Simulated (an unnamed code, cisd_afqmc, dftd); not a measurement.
Species: O2, charge 0, triplet. O2 (SMILES O=O, triplet).
B3LYP-D3(BJ)/def2-TZVP minimum from the unnamed code:
```
O
O 1 1.2043
```
Charge 0, spin multiplicity 3.

Property: enthalpy of formation at 298 K (by atomisation, with harmonic B3LYP-D3(BJ) thermal terms and the atoms' measured values of the G2/97 table; no spin-orbit terms), in kJ/mol. Open shells are spin-unrestricted; no spin-orbit coupling. Correlated methods leave the cores frozen. Rows without X2C or -DK are non-relativistic. AFQMC is phaseless with a CISD trial state; ± is one standard error, without the phaseless bias. Outlying blocks are dropped, and bars are widened where a walk drifts. Over all cases where full CI ran beside it in this data, AFQMC minus full CI had a median of +0.1 mEh and passed +0.4 mEh in a tenth of the cases. CBS(X,Y): correlation extrapolated as X^-3, Hartree-Fock from the larger set (Q,5: extrapolated as (X+1)exp(-9√X)). A bracket is a step between two methods taken in the basis named. Functionals run without relativity, which enters their misses. Double hybrids freeze cores in their MP2 part. 'core' is core correlation in cc-pwCVTZ, 'X2C' scalar relativity in cc-pVTZ-DK, both at CCSD(T). The UHF reference of O2 (O=O, triplet) is spin-contaminated (<S^2> up to 0.05 over the pure value in the sets run).

Measured: 0.0 kcal/mol, 0.0 kJ/mol (G2/97 table in ASE (Curtiss et al.)); atomic spin-orbit terms, which the calculations lack, would raise the computed values.

```csv
level,program,enthalpy of formation at 298 K (kJ/mol),error against that value
r2SCAN-D3(BJ)/def2-TZVPD,unnamed code + dftd3,-38.8,-38.8
r2SCAN/def2-TZVPD,unnamed code,-38.6,-38.6
B3LYP-D4/def2-TZVPD,unnamed code + dftd4,-14.5,-14.5
r2SCANh/def2-TZVPD,unnamed code,-12.3,-12.3
CAM-B3LYP-D3(BJ)/def2-TZVPD,unnamed code + dftd3,-16.9,-16.9
CAM-B3LYP-D4/def2-TZVPD,unnamed code + dftd4,-17.0,-17.0
B2GP-PLYP-D4/def2-TZVPD,unnamed code + dftd4,5.5,5.5
MP2/cc-pVQZ,unnamed code,-35.9,-35.9
MP2/cc-pV5Z,unnamed code,-41.2,-41.2
"CCSD/CBS(cc-pVTZ,cc-pVQZ)",unnamed code,39.0,39.0
"CCSD(T)/CBS(cc-pVTZ,cc-pVQZ)",unnamed code,4.4,4.4
CCSDT(Q)/cc-pVDZ,unnamed code,63.7,63.7
CCSDT(Q)/cc-pVTZ,unnamed code,25.2,25.2
CCSDTQ/cc-pVDZ,unnamed code,64.2,64.2
AFQMC/CISD/cc-pVDZ,cisd_afqmc,67.2 ± 1.3,67.2
AFQMC/CISD/cc-pVTZ,cisd_afqmc,29.0 ± 1.1,29.0
"CCSD(T)/CBS(cc-pVQZ,cc-pV5Z) + [CCSDT(Q) - CCSD(T)]/cc-pVTZ + core + X2C",unnamed code,-1.1,-1.1
"CCSD(T)/CBS(cc-pVQZ,cc-pV5Z) + [CCSDT(Q) - CCSD(T)]/cc-pVTZ + [CCSDTQ - CCSDT(Q)]/cc-pVDZ + core + X2C",unnamed code,-0.6,-0.6
```
